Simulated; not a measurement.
# Si2P+ (triplet): correlated methods under varied settings, part 2 of 2

Gaussian basis; the settings change from run to run. Earlier steps stand in the parts before.

### 9 MP2 on ROHF/def2-mTZVP

in.yaml reads:

```yaml
crystal:
  periodic: [false, false, false]
  atoms:
    - {symbol: P, position_ang: [0.000000, 0.000000, -2.143900]}
    - {symbol: Si, position_ang: [0.000000, 0.000000, -0.041700]}
    - {symbol: Si, position_ang: [0.000000, 0.000000, 2.185600]}
basis:
  gaussian: {orbitals: def2-mTZVP}
total_charge: 1
magnetization: {spin_polarized: false, initial_magnetization: 2}
correlation: {method: mp2, electrons: outside_noble_gas}
output: {forces: true}
```

The run is started by

```console
dft run in.yaml --threads 1 --pin off --events-out ev --progress --plain --max-ram 2393MiB
```

Output:

```text
Functional definition: HF
  name "HF"
  cite "Fock, Z. Phys. 61, 126 (1930) doi:10.1007/BF01340294"
  parent pbe
  exchange = exact_x
  correlation = 0
535 factors; integrals over basis functions are off by at most 1.2e-3 eV
mean field evaluation 1: about -24979.0540 eV, gradient 2.3e1 eV
mean field evaluation 2: about -24979.0596 eV, gradient 2.3e1 eV
mean field evaluation 4: about -24983.0610 eV, gradient 2.7e0 eV
mean field evaluation 8: about -24983.4813 eV, gradient 1.4e0 eV
mean field evaluation 16: about -24983.7310 eV, gradient 2.8e-1 eV
mean field evaluation 32: about -24985.0828 eV, gradient 2.1e-2 eV
mean field evaluation 64: about -24978.0704 eV, gradient 2.4e1 eV
mean field evaluation 96: about -24985.4592 eV, gradient 1.5e-1 eV
mean field evaluation 128: about -24985.0659 eV, gradient 5.8e-4 eV
mean field evaluation 160: about -24985.0829 eV, gradient 1.2e-4 eV
mean field evaluation 192: about -24980.2730 eV, gradient 7.0e-1 eV
mean field evaluation 224: about -24985.4573 eV, gradient 2.0e-1 eV
mean field evaluation 256: about -24983.7333 eV, gradient 3.6e-4 eV
mean field -24985.45623560 eV, -918.1985809078 hartree, gradient 1.5e-6 eV, S^2 2.000000; 17 other end points of the search recorded, 0 dependent functions left out
mean field evaluation 288: about -24985.2775 eV, gradient 6.4e-1 eV
unrestricted determinant -24986.10614311 eV, -918.2224645683 hartree, S^2 2.6918
15 core orbitals not correlated: weight in the atoms' cores, before any rotation towards them, 1.000 or more for the frozen orbitals, at most 0.000 for the correlated occupied ones
reference -24985.45623560 eV, -918.1985809078 hartree; 7, 5 occupied and 44, 46 virtual orbitals, 535 factors
second order -5.92721154 eV of doubles, -0.08717471 eV of singles
the calculation of the forces begins
Total energy: -24991.47062185 eV, -918.4196055259 hartree
Atom 0 at     0.000000     0.000000    -2.143900 Å, force     0.000000    -0.000000    -0.038200 eV/Å
Atom 1 at     0.000000     0.000000    -0.041700 Å, force    -0.000000     0.000000    -1.328462 eV/Å
Atom 2 at     0.000000     0.000000     2.185600 Å, force    -0.000000    -0.000000     1.366662 eV/Å
Dipole moment:    -0.000000     0.000000     0.465520 e Å
```

It took 12 s on 1 thread of Arm Neoverse V1, shared host.

### 10 CCSDT(Q)/B on UHF/6-31G

in.yaml reads:

```yaml
crystal:
  periodic: [false, false, false]
  atoms:
    - {symbol: P, position_ang: [0.000000, 0.000000, -2.143900]}
    - {symbol: Si, position_ang: [0.000000, 0.000000, -0.041700]}
    - {symbol: Si, position_ang: [0.000000, 0.000000, 2.185600]}
basis:
  gaussian: {orbitals: 6-31G}
total_charge: 1
magnetization: {spin_polarized: true, initial_magnetization: 2}
correlation: {method: ccsdt_q_b, electrons: outside_noble_gas}
scf: {lower_state_search: light}
output: {forces: true}
```

Launched as before.

Output:

```text
Functional definition: HF
  name "HF"
  cite "Fock, Z. Phys. 61, 126 (1930) doi:10.1007/BF01340294"
  parent pbe
  exchange = exact_x
  correlation = 0
742 factors; integrals over basis functions are off by at most 8.8e-8 eV
mean field evaluation 1: about -24976.6509 eV, gradient 1.8e1 eV
mean field evaluation 2: about -24976.6588 eV, gradient 1.8e1 eV
mean field evaluation 4: about -24980.7408 eV, gradient 3.7e0 eV
mean field evaluation 8: about -24981.7639 eV, gradient 2.0e0 eV
mean field evaluation 16: about -24982.6139 eV, gradient 1.4e-5 eV
mean field evaluation 32: about -24982.6139 eV, gradient 3.6e-4 eV
mean field evaluation 64: about -24981.5846 eV, gradient 4.9e-2 eV
mean field evaluation 96: about -24982.6139 eV, gradient 1.5e-4 eV
mean field evaluation 128: about -24982.6794 eV, gradient 3.3e-3 eV
mean field evaluation 160: about -24982.6794 eV, gradient 8.3e-3 eV
mean field evaluation 192: about -24983.0025 eV, gradient 3.8e-2 eV
mean field evaluation 224: about -24982.7818 eV, gradient 1.1e0 eV
mean field evaluation 256: about -24980.2646 eV, gradient 5.5e0 eV
mean field evaluation 288: about -24982.2680 eV, gradient 1.2e0 eV
mean field evaluation 320: about -24982.7568 eV, gradient 3.9e-2 eV
mean field evaluation 352: about -24982.8262 eV, gradient 1.8e0 eV
mean field evaluation 384: about -24982.6793 eV, gradient 2.9e-2 eV
mean field evaluation 416: about -24982.6139 eV, gradient 1.3e-3 eV
mean field evaluation 448: about -24983.0019 eV, gradient 1.5e-1 eV
mean field evaluation 480: about -24982.7581 eV, gradient 3.1e-2 eV
mean field evaluation 512: about -24982.1273 eV, gradient 2.9e-1 eV
mean field evaluation 544: about -24982.1218 eV, gradient 3.5e-1 eV
mean field evaluation 576: about -24980.2530 eV, gradient 5.8e0 eV
mean field evaluation 608: about -24980.8931 eV, gradient 1.7e0 eV
mean field evaluation 640: about -24978.1683 eV, gradient 8.3e0 eV
mean field evaluation 672: about -24979.6727 eV, gradient 4.0e0 eV
mean field evaluation 704: about -24980.4849 eV, gradient 8.1e-3 eV
mean field evaluation 736: about -24980.4974 eV, gradient 3.2e-2 eV
mean field evaluation 768: about -24979.3477 eV, gradient 1.6e-2 eV
mean field evaluation 800: about -24982.5025 eV, gradient 3.6e-3 eV
mean field evaluation 832: about -24982.6776 eV, gradient 5.9e-3 eV
mean field evaluation 864: about -24982.7017 eV, gradient 9.1e-1 eV
mean field evaluation 896: about -24982.4933 eV, gradient 7.2e-1 eV
mean field evaluation 928: about -24982.8881 eV, gradient 1.4e0 eV
mean field evaluation 960: about -24979.7827 eV, gradient 7.5e-1 eV
mean field evaluation 992: about -24981.9575 eV, gradient 3.9e-1 eV
mean field evaluation 1024: about -24981.9681 eV, gradient 3.9e-1 eV
mean field evaluation 1056: about -24981.9639 eV, gradient 2.9e-1 eV
mean field evaluation 1088: about -24981.9408 eV, gradient 2.5e-1 eV
mean field evaluation 1120: about -24982.1576 eV, gradient 1.3e0 eV
mean field evaluation 1152: about -24981.5732 eV, gradient 5.8e-2 eV
mean field -24983.00266522 eV, -918.1084138595 hartree, gradient 1.4e-6 eV, S^2 2.650047; 27 other end points of the search recorded, 0 dependent functions left out
determinant -24983.00266522 eV, -918.1084138595 hartree, with singles and doubles -24986.63441644 eV, -918.2418782552 hartree
determinant -24982.75816103 eV, -918.0994284960 hartree, with singles and doubles -24986.62561081 eV, -918.2415546542 hartree
determinant -24982.67759615 eV, -918.0964677914 hartree, with singles and doubles -24986.36825441 eV, -918.2320969809 hartree
determinant -24982.61389261 eV, -918.0941267295 hartree, with singles and doubles -24986.14282112 eV, -918.2238124602 hartree
determinant -24982.02925276 eV, -918.0726416114 hartree, with singles and doubles -24985.94394022 eV, -918.2165037221 hartree
determinant -24981.58480826 eV, -918.0563085770 hartree, with singles and doubles -24986.21285234 eV, -918.2263860601 hartree
determinant -24980.98651410 eV, -918.0343216725 hartree, with singles and doubles -24984.81396299 eV, -918.1749778245 hartree
determinant -24980.49761922 eV, -918.0163551170 hartree, with singles and doubles -24984.71408823 eV, -918.1713074949 hartree
determinant -24980.48495072 eV, -918.0158895582 hartree, with singles and doubles -24984.76503928 eV, -918.1731799115 hartree
determinant -24980.31213697 eV, -918.0095387700 hartree, with singles and doubles -24984.52343560 eV, -918.1643011400 hartree
determinant -24979.82303678 eV, -917.9915646696 hartree, with singles and doubles -24982.83116245 eV, -918.1021112487 hartree
determinant -24979.77072977 eV, -917.9896424224 hartree, with singles and doubles -24984.14677131 eV, -918.1504589828 hartree
determinant -24983.00266522 eV, -918.1084138595 hartree, with singles and doubles -24986.71189191 eV, -918.2447254259 hartree
determinant -24982.75816103 eV, -918.0994284960 hartree, with singles and doubles -24986.69948596 eV, -918.2442695158 hartree
determinant -24982.67759615 eV, -918.0964677914 hartree, with singles and doubles -24986.38291188 eV, -918.2326356330 hartree
determinant -24982.61389261 eV, -918.0941267295 hartree, with singles and doubles -24986.25293061 eV, -918.2278589095 hartree
determinant -24981.58480826 eV, -918.0563085770 hartree, with singles and doubles -24986.24085966 eV, -918.2274153101 hartree
determinant -24982.50253411 eV, -918.0900343803 hartree, with singles and doubles -24986.68304839 eV, -918.2436654464 hartree
15 core orbitals not correlated: weight in the atoms' cores, before any rotation towards them, 1.000 or more for the frozen orbitals, at most 0.000 for the correlated occupied ones
reference -24983.00266522 eV, -918.1084138595 hartree; 7, 5 occupied and 17, 19 virtual orbitals, 742 factors
second order -2.46699814 eV of doubles, -0.00000000 eV of singles
cycle   1  -2.96046800 eV  change   -4.9e-1 eV  update   1.1e-1
cycle   2  -3.40121159 eV  change   -4.4e-1 eV  update   7.1e-2
cycle   3  -3.63361092 eV  change   -2.3e-1 eV  update   5.4e-2
cycle   4  -3.72646386 eV  change   -9.3e-2 eV  update   3.8e-2
cycle   5  -3.79541337 eV  change   -6.9e-2 eV  update   3.0e-2
cycle   6  -3.85110727 eV  change   -5.6e-2 eV  update   2.3e-2
cycle   7  -3.88505928 eV  change   -3.4e-2 eV  update   2.0e-2
cycle   8  -3.92204650 eV  change   -3.7e-2 eV  update   1.7e-2
cycle   9  -3.95147001 eV  change   -2.9e-2 eV  update   1.5e-2
cycle  10  -3.96533419 eV  change   -1.4e-2 eV  update   1.4e-2
cycle  11  -3.98286303 eV  change   -1.8e-2 eV  update   1.3e-2
cycle  12  -4.00590145 eV  change   -2.3e-2 eV  update   1.2e-2
cycle  13  -4.04695225 eV  change   -4.1e-2 eV  update   1.1e-2
cycle  14  -4.07623754 eV  change   -2.9e-2 eV  update   8.0e-3
cycle  15  -4.08479556 eV  change   -8.6e-3 eV  update   5.9e-3
cycle  16  -4.09225402 eV  change   -7.5e-3 eV  update   4.8e-3
cycle  17  -4.08757907 eV  change    4.7e-3 eV  update   3.7e-3
cycle  18  -4.09110484 eV  change   -3.5e-3 eV  update   2.9e-3
cycle  19  -4.09108082 eV  change    2.4e-5 eV  update   2.0e-3
cycle  20  -4.09326916 eV  change   -2.2e-3 eV  update   1.4e-3
cycle  21  -4.09469787 eV  change   -1.4e-3 eV  update   8.1e-4
cycle  22  -4.09485710 eV  change   -1.6e-4 eV  update   4.7e-4
cycle  23  -4.09512964 eV  change   -2.7e-4 eV  update   3.1e-4
cycle  24  -4.09534118 eV  change   -2.1e-4 eV  update   2.0e-4
cycle  25  -4.09559622 eV  change   -2.6e-4 eV  update   1.4e-4
cycle  26  -4.09590168 eV  change   -3.1e-4 eV  update   1.0e-4
cycle  27  -4.09603897 eV  change   -1.4e-4 eV  update   6.3e-5
cycle  28  -4.09606380 eV  change   -2.5e-5 eV  update   4.8e-5
cycle  29  -4.09605866 eV  change    5.1e-6 eV  update   3.6e-5
cycle  30  -4.09602980 eV  change    2.9e-5 eV  update   2.6e-5
cycle  31  -4.09600910 eV  change    2.1e-5 eV  update   2.1e-5
cycle  32  -4.09599532 eV  change    1.4e-5 eV  update   1.7e-5
cycle  33  -4.09598690 eV  change    8.4e-6 eV  update   1.3e-5
cycle  34  -4.09598746 eV  change   -5.6e-7 eV  update   9.1e-6
cycle  35  -4.09598722 eV  change    2.5e-7 eV  update   6.4e-6
cycle  36  -4.09598912 eV  change   -1.9e-6 eV  update   4.4e-6
cycle  37  -4.09599404 eV  change   -4.9e-6 eV  update   3.4e-6
cycle  38  -4.09599992 eV  change   -5.9e-6 eV  update   2.6e-6
cycle  39  -4.09600387 eV  change   -4.0e-6 eV  update   2.0e-6
cycle  40  -4.09600706 eV  change   -3.2e-6 eV  update   1.5e-6
cycle  41  -4.09600866 eV  change   -1.6e-6 eV  update   1.4e-6
cycle  42  -4.09600946 eV  change   -8.0e-7 eV  update   1.2e-6
cycle  43  -4.09600982 eV  change   -3.6e-7 eV  update   8.7e-7
cycle  44  -4.09601056 eV  change   -7.4e-7 eV  update   7.4e-7
cycle  45  -4.09601131 eV  change   -7.6e-7 eV  update   6.5e-7
cycle  46  -4.09601260 eV  change   -1.3e-6 eV  update   5.5e-7
cycle  47  -4.09601234 eV  change    2.6e-7 eV  update   3.7e-7
cycle  48  -4.09601278 eV  change   -4.4e-7 eV  update   3.2e-7
cycle  49  -4.09601367 eV  change   -8.9e-7 eV  update   3.1e-7
cycle  50  -4.09601409 eV  change   -4.2e-7 eV  update   1.8e-7
perturbative correction -0.11005389 eV, -0.0040444060 hartree
WARN: these amplitudes may be one of several solutions (largest doubles amplitude 0.88, level shift 0.00 eV)
the calculation of the forces begins
Total energy: -24987.20873320 eV, -918.2629840069 hartree
Atom 0 at     0.000000     0.000000    -2.143900 Å, force    -0.000000     0.000000    -2.956490 eV/Å
Atom 1 at     0.000000     0.000000    -0.041700 Å, force     0.000000    -0.000000     0.608733 eV/Å
Atom 2 at     0.000000     0.000000     2.185600 Å, force    -0.000000     0.000000     2.347757 eV/Å
Dipole moment:    -0.000000     0.000000     0.568692 e Å
```

Wall time 1.9 min (1 thread of Arm Neoverse V1, shared host); peak memory 0.64 GiB.

From the report: ⟨S²⟩ of the determinant 2.650 (pure triplet: 2.00); correlation -4.2061 eV; T1 0.101; largest double amplitude 0.88. The determinant of CCSDT(Q)/B (⟨S²⟩ 2.65) is far from a pure spin state, so its energy mixes those of several spin states; high orders of coupled cluster remove much of that, low ones don't. The report flags that the cluster equations may have other roots.

### 11 The runs in one table

 † marks a result that the program doubts.

```tsv
level	correlated	functions	energy (eV)	time
MP2 on UHF/def2-SVP	valence	54	-24983.3957	9.5 s
NEVPT2(4,3)/cc-pVDZ †	outside noble gas	54	-24991.8239	2.3 s
CISD/cc-pVDZ	valence	54	-24992.2563	15 s
CCSD/STO-3G (on r2SCAN orbitals) †	outside noble gas	27	-24706.3460	23 s
CCSD/cc-pVDZ (on PBE orbitals) †	outside noble gas	54	-24992.9377	21 s
CASCI(2,3)/STO-3G		27	-24702.4538	1.3 s
MRCISD+Q(2,4)/6-31G	valence	39	-24986.4195	1.4 s
MP2 on ROHF/def2-mTZVP	outside noble gas	66	-24991.4706	12 s
CCSDT(Q)/B on UHF/6-31G †	outside noble gas	39	-24987.2087	1.9 min
```

### 12 Outcome

This closing draws on all 2 parts.

| quantity | value |
| --- | --- |
| runs | 9 |
| quickest | CASCI(2,3)/STO-3G, 1.3 s |
| slowest | CCSDT(Q)/B on UHF/6-31G †, 1.9 min |

In words: Total energies in different bases, with other cores or another treatment of relativity can't be set against each other. CCSDT(Q)/B on UHF/6-31G † took 85 times as long as CASCI(2,3)/STO-3G; the jobs differ in more than the method.
